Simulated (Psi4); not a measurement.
# C3H6O (propylene oxide): CCSD/def2-SVP

What is the vertical singlet–triplet gap of C3H6O (propylene oxide) at CCSD/def2-SVP? 

The results are computed with Psi4 1.11.

3 further runs of the same task are left out: 3 set aside as unsound or not needed.

**Experimental background.**

Propylene oxide is a strained C–C–O ring with a methyl group on one carbon, which makes the molecule a chiral asymmetric top with a hindered threefold rotor.

The overall shape is fixed by the rotational constants, given here in Watson's A-reduction. For the main isotopologue in its first excited torsional state, v₂₄ = 1, millimetre and submillimetre spectra of the vapour at room temperature give A = 18014.52121 ± 0.00033, B = 6670.114709 ± 0.000091 and C = 5944.996211 ± 0.000098 MHz with the ERHAM program [2]. An XIAM fit shifts B up and C down by about 0.7 MHz each [2], far more than the fit errors.

With the ring CH₂ group deuterated (CH₃CHCD₂O), millimetre-wave spectra of the racemic gas give ground-state values of A = 15916.94408 ± 0.00033, B = 6246.89029 ± 0.00057 and C = 5545.60017 ± 0.00058 MHz from an XIAM fit [1]. Both sets include vibrational averaging, which typically lowers such constants by up to about 1 % from those of the equilibrium structure.

The methyl group turns against a barrier V₃ derived from torsional splittings. For the main isotopologue, earlier work quoted in the papers gives 895 ± 5 cm⁻¹ [1] and, for the ground state, 892.71 ± 0.58 cm⁻¹ [1, 2]. The first excited torsional state gives 894.508 ± 0.026 cm⁻¹ in an XIAM fit with the reduced rotational constant F₀ fixed [2], and 898.661 ± 0.089 cm⁻¹ in a quoted analysis [1]. The deuterated species gives 882.8 ± 1.7 cm⁻¹ with that constant fitted, which directly affects V₃ [1]. Since the Born–Oppenheimer potential is the same for both isotopologues, the lower value must reflect the effective model or vibrational averaging, not a different electronic barrier.

The polar ring gives dipole components of 0.95, 1.67 and 0.56 D along the principal axes a, b and c, quoted from earlier work [2].

Sources

[1] "The Millimeter-Wave Spectrum of Doubly Deuterated Propylene Oxide CH$_3$CHCD$_2$O" (2021, arXiv:2104.08151)
[2] "Deciphering the Rotational Spectrum of the First Excited Torsional State of Propylene Oxide" (2021, arXiv:2105.10248)

The runs below aren't set against these values.

## (1) The structure to begin with

The species is C3H6O (10 atoms), meant as a singlet with charge 0. As SMILES, `CC1CO1`. The shape is that of a PBE0-D4/def2-TZVP optimisation.

Bond lengths: C1–C2 1.495 Å, C2–C3 1.459 Å, C2–O4 1.420 Å, C3–O4 1.418 Å, C1–H5 1.091 Å, C1–H6 1.093 Å, C1–H7 1.093 Å, C2–H8 1.090 Å, C3–H9 1.088 Å, C3–H10 1.087 Å. Some angles: C1–C2–C3 122.2°, C1–C2–O4 116.7°, C3–C2–O4 59.0°, C2–C3–O4 59.1°, C2–O4–C3 61.9°, C1–C2–H8 115.7°, C3–C2–H8 117.1°, O4–C2–H8 113.3°, C2–C1–H5 110.5°, C2–C1–H6 110.6°.

## (2) A single-point energy at CCSD/def2-SVP

The input, c3h6o.xyz:

```xyz
10
C3H6O
C      0.210800     0.403200    -1.162600
C      0.448800    -0.233800     0.169000
C     -0.546800    -0.202400     1.234900
O     -0.330600    -1.380700     0.475800
H     -0.858600     0.462700    -1.372600
H      0.629100     1.412900    -1.185300
H      0.685000    -0.176600    -1.958300
H      1.492600    -0.328400     0.468200
H     -1.496300     0.297800     1.056000
H     -0.234000    -0.254600     2.274900
```

The input, run.py:

```python
import psi4

psi4.set_memory(1600000000)
psi4.set_num_threads(1)
psi4.core.set_output_file('c3h6o.out', False)

with open('c3h6o.xyz') as f:
    atoms = ''.join(f.readlines()[2:])
molecule = psi4.geometry('0 1\n' + atoms + 'symmetry c1\nno_reorient\nno_com')

options = {'puream': True, 'e_convergence': 1e-09, 'd_convergence': 1e-08, 'scf_type': 'pk', 'num_frozen_docc': 4}
psi4.set_options(options)

e = psi4.energy('ccsd/def2-SVP')
print(f'ccsd/def2-SVP energy: {e:.10f} Eh')
```

The run is started by

```
$ python run.py
```

c3h6o.out, shortened:

```text
[...]
  Running in c1 symmetry.
[...]
  Nuclear repulsion =  125.391482088641496
[...]
  Multiplicity = 1
[...]
  Nalpha       = 16
  Nbeta        = 16
[...]
    Number of basis functions: 86
[...]
   @RHF iter   1:  -191.68109511660771   -3.61681e-01   4.28081e-03 ADIIS/DIIS
[...]
   @RHF iter  11:  -191.76564321565209   -5.85487e-12   6.26632e-09 DIIS
[...]
    Orbital Energies [Eh]
    ---------------------
    Doubly Occupied:
       1A    -20.554890     2A    -11.287341     3A    -11.283584
       4A    -11.231507     5A     -1.402772     6A     -1.004632
       7A     -0.896700     8A     -0.809337     9A     -0.701064
      10A     -0.647872    11A     -0.589846    12A     -0.564956
      13A     -0.529738    14A     -0.518878    15A     -0.445508
      16A     -0.434878
[...]
  @RHF Final Energy:  -191.76564321565209
   => Energetics <=
    Nuclear Repulsion Energy =            125.3914820886414958
    One-Electron Energy =                -508.5072461488953763
    Two-Electron Energy =                 191.3501208446017756
    Total Energy =                       -191.7656432156520907
[...]
 Multipole Moments:
 ------------------------------------------------------------------------------------
     Multipole            Electronic (a.u.)      Nuclear  (a.u.)        Total (a.u.)
 ------------------------------------------------------------------------------------
 L = 1.  Multiply by 2.5417464519 to convert [e a0] to [Debye]
 Dipole X            :          3.5356701           -3.3073987            0.2282714
 Dipole Y            :         19.4795528          -18.5756299            0.9039229
 Dipole Z            :         -8.4954004            8.5738764            0.0784761
 Magnitude           :                                                    0.9355976
[...]
      * MP2 total energy                      = -192.368413948984312
[...]
      * CCSD total energy                     = -192.407913582386442
```

On the terminal:

```text
ccsd/def2-SVP energy: -192.4079135824 Eh
```

Wall time 15 s (1 thread of Intel Xeon 6975P-C (Granite Rapids), shared host); peak memory 0.56 GiB.

## (3) The triplet, same level

The input, input.json:

```json
{
  "schema_name": "qcschema_input",
  "schema_version": 1,
  "molecule": {
    "schema_name": "qcschema_molecule",
    "schema_version": 2,
    "symbols": ["C", "C", "C", "O", "H", "H", "H", "H", "H", "H"],
    "geometry": [0.39835427, 0.76193757, -2.19699559, 0.84810908, -0.44181797, 0.31936372, -1.03330224, -0.38248057, 2.33362279, -0.62474346, -2.60914486, 0.89913169, -1.62251885, 0.87437628, -2.59383808, 1.18882671, 2.66999404, -2.23989238, 1.2944624, -0.33372563, -3.70065067, 2.82060521, -0.62058606, 0.88476977, -2.8275972, 0.56276044, 1.99555079, -0.44219591, -0.48112427, 4.29893796],
    "molecular_charge": 0,
    "molecular_multiplicity": 3,
    "fix_symmetry": "c1"
  },
  "driver": "energy",
  "model": {
    "method": "ccsd",
    "basis": "def2-SVP"
  },
  "keywords": {
    "reference": "uhf",
    "puream": true,
    "e_convergence": 1e-09,
    "d_convergence": 1e-08,
    "scf_type": "pk",
    "num_frozen_docc": 4,
    "maxiter": 200
  }
}
```

The run is started by

```
$ psi4 --qcschema input.json -n 1 --memory 1600MB
```

stdout, shortened:

```text
[...]
  Running in c1 symmetry.
[...]
  Nuclear repulsion =  125.391482251937049
[...]
  Multiplicity = 3
[...]
  Nalpha       = 17
  Nbeta        = 15
[...]
    Number of basis functions: 86
[...]
   @UHF iter   1:  -191.32705160206322   -7.63727e-03   4.16654e-03 ADIIS/DIIS
[...]
   @UHF iter  27:  -191.47293456586320   -5.51381e-12   5.41206e-09 DIIS
[...]
   @S^2 Observed:                2.016404079E+00
[...]
    Orbital Energies [Eh]
    ---------------------
    Alpha Occupied:
       1A    -20.686048     2A    -11.281092     3A    -11.247646
       4A    -11.226494     5A     -1.545956     6A     -1.034892
       7A     -0.940443     8A     -0.851712     9A     -0.791257
      10A     -0.712505    11A     -0.662250    12A     -0.600244
      13A     -0.572433    14A     -0.546612    15A     -0.519414
      16A     -0.476632    17A     -0.089233
    Alpha Virtual:
      18A      0.180125    19A      0.209078    20A      0.228428
      21A      0.247469    22A      0.268443    23A      0.277986
      24A      0.291505    25A      0.394657    26A      0.485198
[...]
  @UHF Final Energy:  -191.47293456586320
   => Energetics <=
    Nuclear Repulsion Energy =            125.3914822519370489
    One-Electron Energy =                -507.5525438434885928
    Two-Electron Energy =                 190.6881270256883170
    Total Energy =                       -191.4729345658631985
  UHF NO Occupations:
  HONO-2 :   15  A 1.9968604
  HONO-1 :   16  A 1.0000000
[...]
 Multipole Moments:
 ------------------------------------------------------------------------------------
     Multipole            Electronic (a.u.)      Nuclear  (a.u.)        Total (a.u.)
 ------------------------------------------------------------------------------------
 L = 1.  Multiply by 2.5417464519 to convert [e a0] to [Debye]
 Dipole X            :          0.0139405            0.5629012            0.5768417
 Dipole Y            :         -3.2980304            3.3609665            0.0629360
 Dipole Z            :          0.9535942           -1.6188763           -0.6652820
 Magnitude           :                                                    0.8827839
[...]
      * MP2 total energy                      = -192.040965593916695
[...]
      * CCSD total energy                     = -192.092211487672188
[...]
```

The result, in JSON:

```text
{
 "driver": "energy",
 "model": {
  "method": "ccsd",
  "basis": "def2-SVP"
 },
 "success": true,
 "return_result": -192.0922114876722,
 "properties": {
  "calcinfo_nbasis": 86,
  "calcinfo_nmo": 86,
  "calcinfo_nalpha": 17,
  "calcinfo_nbeta": 15,
  "calcinfo_natom": 10,
  "nuclear_repulsion_energy": 125.39148225193705,
  "return_energy": -192.0922114876722,
  "scf_one_electron_energy": -507.5525438434886,
  "scf_two_electron_energy": 190.68812702568832,
  "scf_dipole_moment": [0.5768417168601632, 0.06293603230824862, -0.6652820200471465],
  "scf_total_energy": -191.4729345658632,
  "scf_iterations": 27,
  "mp2_same_spin_correlation_energy": -0.13879016352336038,
  "mp2_opposite_spin_correlation_energy": -0.42924086452908056,
  "mp2_singles_energy": -1.5643251638554196e-27,
  "mp2_doubles_energy": -0.568031028052441,
  "mp2_correlation_energy": -0.568031028052441,
  "mp2_total_energy": -192.0409655939167,
  "ccsd_same_spin_correlation_energy": -0.1311631934502593,
  "ccsd_opposite_spin_correlation_energy": -0.48811372835766736,
  "ccsd_singles_energy": -2.5666234101154084e-16,
  "ccsd_doubles_energy": -0.6192769218079267,
  "ccsd_correlation_energy": -0.6192769218079269,
  "ccsd_total_energy": -192.0922114876722,
  "ccsd_iterations": 41
 }
}
```

Wall time 93 s (1 thread of Intel Xeon 6975P-C (Granite Rapids), shared host); peak memory 0.61 GiB.

## (4) Outcome

Level: CCSD/def2-SVP, 4 core orbitals frozen.

| quantity | value |
| --- | --- |
| singlet: total energy | -192.40791 Eh |
| singlet: HOMO energy (Hartree–Fock orbitals) | -11.83 eV |
| singlet: LUMO energy (Hartree–Fock orbitals) | 5.04 eV |
| singlet: HOMO–LUMO gap (Hartree–Fock orbitals) | 16.87 eV |
| singlet: correlation energy (4 core orbitals frozen) | -642.3 mEh |
| singlet: T1 diagnostic | 0.010 |
| triplet: total energy | -192.09221 Eh |
| triplet: HOMO energy (Hartree–Fock orbitals) (highest over α and β) | -2.43 eV |
| triplet: LUMO energy (Hartree–Fock orbitals) (lowest over α and β) | 1.51 eV |
| triplet: correlation energy (4 core orbitals frozen) | -619.3 mEh |
| triplet: ⟨S²⟩ of the reference determinant | 2.016 |
| triplet: T1 diagnostic | 0.035 |
| vertical energy of the triplet above the singlet | 8.591 eV |

What this shows: At this shape the triplet lies 8.59 eV (829 kJ/mol) above the singlet.
